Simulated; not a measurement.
Relaxed-ion elastic tensor of GaSb (zinc blende, space group No. 216) in GPa (Voigt order), PBEsol in a plane-wave PAW code; density 5.57 g/cm³, 28.54 Å³ per atom.

```
80.8  36.9  36.9   0.0   0.0   0.0
36.9  80.8  36.9   0.0   0.0   0.0
36.9  36.9  80.8   0.0   0.0   0.0
 0.0   0.0   0.0  39.1   0.0   0.0
 0.0   0.0   0.0   0.0  39.1   0.0
 0.0   0.0   0.0   0.0   0.0  39.1
```

**Question.** Is the crystal mechanically stable?

**Answer.** Yes: the smallest eigenvalue of C is 39.1 GPa.

**Question.** Work out the Voigt, Reuss and Hill averages.

**Answer.** K_V = 51.5, K_R = 51.5, K_H = 51.5; G_V = 32.3, G_R = 29.8, G_H = 31.0 GPa.

**Question.** Give Young's modulus, Poisson's ratio, Pugh's ratio and the universal anisotropy index.

**Answer.** E = 9KG/(3K + G) = 77.5 GPa; ν = 0.25; K/G = 1.66 (near the Pugh limit of 1.75, no verdict); A_U = 5G_V/G_R + K_V/K_R − 6 = 0.41.

**Question.** Estimate the sound speeds and the Debye temperature.

**Answer.** v_l = √((K + 4G/3)/ρ) = 4080 m/s, v_t = √(G/ρ) = 2360 m/s, mean 2620 m/s; Θ = (h/k)(3n/4πV)^(1/3) v_m = 255 K.

**Question.** Give the Zener ratio and Young's modulus along [100], [110] and [111].

**Answer.** A = 2C44/(C11 − C12) = 1.78; 1/E = S11 − 2(S11 − S12 − S44/2)Γ with Γ = 0, 1/4, 1/3 gives 57.6, 81.0, 93.7 GPa.

Space group F-43m (zinc blende). Symmetry was held in the PBEsol relaxation; phonons on a q-mesh show no instability. The measured gap is 0.84 eV (E0, Γ; static lattice; as given in arXiv:2302.06325), which this level misses. As this level gives no gap, shear constants depend on the k-mesh and smearing (Fermi–Dirac, 0.1 eV here). Spin–orbit coupling is left out wherever it is not named.

Potentials: the earlier of the program's two PAW sets. The files were generated under PBE; for other functionals the program regenerates the frozen cores, and for LDA and PBEsol the local potential too.
